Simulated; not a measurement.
With plane-wave PAW LDA, CsI in the CsCl type structure (Pm-3m) relaxes to a = 4.401 Å. Cs has 8 nearest neighbours from 3.81 Å (cubic); I has 8 nearest neighbours from 3.81 Å (cubic). Its formation energy from the elements is -1.59 eV/atom, with no fitted shifts.

It is gapped at this level: 3.80 eV (indirect). The valence maximum lies at M and the conduction minimum at Γ. The hole mass is 0.32, 2.2, 2.2 mₑ (principal values).

The bulk modulus is 17.0 GPa.

Measured, for comparison: gap (eV) 6.20 [temperature not stated; as given in arXiv:cond-mat/9809176] against 3.80 (no spin–orbit coupling); ΔH_f (eV/atom) -1.80 [room temperature; 298 K; as given in Amanda Wang, Ryan Kingsbury, Matthew McDermott et al., Scientific Reports (2021), doi:10.1038/s41598-021-94550-5] against -1.59. The calculation is for a static lattice.

Symmetry was held in the LDA relaxation. The references are the lowest solids computed at this level, not always the standard phases. Spin–orbit coupling is left out wherever it is not named.

Potentials: the later of the program's two PAW sets.
